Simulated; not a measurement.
According to plane-wave PAW PBE, SnS in the orthorhombic phase (Pnma; Sn on 4c, S on 4c) relaxes to a = 11.456 Å, b = 4.024 Å, c = 4.453 Å. Sn has 3 nearest neighbours from 2.66 Å (trigonal pyramidal); S has 3 nearest neighbours from 2.66 Å (trigonal pyramidal). Against the elements it lies at -0.46 eV/atom, with no fitted shifts.

It is gapped at this level: 0.93 eV (indirect).

Measured, for comparison: gap (eV) 1.08 [compiled measured gap; temperature not stated; as given in Manish Kothakonda, Aaron D. Kaplan, Eric B. Isaacs et al., ACS Materials Au (2022), arXiv:2208.02841] against 0.93 (no spin–orbit coupling). The calculation is for a static lattice.

The PBE relaxation kept the symmetry of its start. A crystal of weakly bound layers computed without a dispersion correction: the cell and the soft elastic constants depend strongly on that. The references are the lowest solids computed at this level, not always the standard phases. Scalar-relativistic: spin–orbit coupling is off unless named, which matters more the heavier the elements.

Potentials: the later of the program's two PAW sets.
